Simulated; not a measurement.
HgTe (zinc blende, F-43m), plane-wave PAW PBE, all energies at zero smearing, with the estimated change up to a 700 eV cutoff added, with one set of potentials and settings (totals compare only within such a set). Cell of 2 atoms (1 Te, 1 Hg): -20793.753 eV.

```csv
element,reference phase,E (eV/atom)
Te,"P3_221, 3 atoms in the cell",-6979.9590
Hg,"P6_3/mmc, 2 atoms in the cell",-13813.4607
```

Formation energy per atom, worked out: (-20793.753 − 1×(-6979.9590) − 1×(-13813.4607))/2 = -0.166 eV/atom (-16 kJ per mol of atoms), at 0 K, without zero-point energy or fitted corrections.

Measured, for comparison: ΔH_f (eV/atom) -0.22 [room temperature; 298 K; sources disagree; as given in Yubo Zhang, Daniil A. Kitchaev, Julia Yang et al., npj Computational Materials (2018), doi:10.1038/s41524-018-0065-z] against -0.17. The calculation is for a static lattice.

The PBE relaxation kept the symmetry of its start; phonons on a q-mesh show no instability. The references are the lowest solids computed at this level, not always the standard phases. Scalar-relativistic: spin–orbit coupling is off unless named, which matters more the heavier the elements.

Potentials: the later of the program's two PAW sets.
